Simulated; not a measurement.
With r²SCAN in a plane-wave PAW code, Hf in the hcp (Mg type) structure (P6_3/mmc) relaxes to a = 3.198 Å, c = 5.046 Å. Hf has 12 nearest neighbours from 3.13 Å (anticuboctahedral).

Electronic character: metallic (no gap). Gap from r²SCAN with spin–orbit coupling: none (metallic).

An equation-of-state fit gives a bulk modulus of 110 GPa. The relaxed-ion elastic constants in GPa are C11 = 188, C12 = 76.8, C13 = 65.2, C33 = 204, C44 = 58.9. The elastic constants imply a Debye temperature near 249 K. The highest mode at Γ lies at 100 cm⁻¹.

Measured, for comparison: V (Å³/atom) 22.30 [static lattice; 0 K; as given in K. Lejaeghere, V. Van Speybroeck, G. Van Oost et al., Critical reviews in solid state and materials sciences (2013), arXiv:1204.2733] against 22.35; B₀ (GPa) 110 [static lattice; 0 K; as given in Vázquez-Parga, Fernández-Martínez, Viñes, J. Chem. Theory Comput. (2023), doi:10.1021/acs.jctc.3c00612] against 110. The calculation is for a static lattice.

Symmetry was held in the r²SCAN relaxation; of distortions, only those at the zone centre were tested. No spin polarisation was allowed. As this level gives no gap, shear constants depend on the k-mesh and smearing (Fermi–Dirac, 0.1 eV here). As this level gives no gap, phonon frequencies hold no LO–TO term and depend on the k-mesh and smearing (Fermi–Dirac, 0.1 eV here). Axis ratios of metals converge slowly with the k-mesh, so a and c are less sure than the volume. Spin–orbit coupling is left out wherever it is not named.

Potentials: the later of the program's two PAW sets.
